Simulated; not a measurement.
GaAs (zinc blende, F-43m), the unnamed program at the PBE level (PAW), all energies at zero smearing, with the estimated change up to a 700 eV cutoff added, with one set of potentials and settings (totals compare only within such a set). Cell of 2 atoms (1 Ga, 1 As): -8639.870 eV.

| element | reference phase | E (eV/atom) |
|---|---|---|
| Ga | Cmce, 4 atoms in the cell | -3783.0259 |
| As | R-3m, 2 atoms in the cell | -4856.1443 |

Formation energy per atom, worked out: (-8639.870 − 1×(-3783.0259) − 1×(-4856.1443))/2 = -0.350 eV/atom (-34 kJ per mol of atoms), at 0 K, without zero-point energy or fitted corrections.

Measured, for comparison: ΔH_f (eV/atom) -0.37 [room temperature; 298 K; as given in Yubo Zhang, Daniil A. Kitchaev, Julia Yang et al., npj Computational Materials (2018), doi:10.1038/s41524-018-0065-z] against -0.35. The calculation is for a static lattice.

Symmetry was held in the PBE relaxation. The references are the lowest solids computed at this level, not always the standard phases.

Potentials: the earlier of the program's two PAW sets.
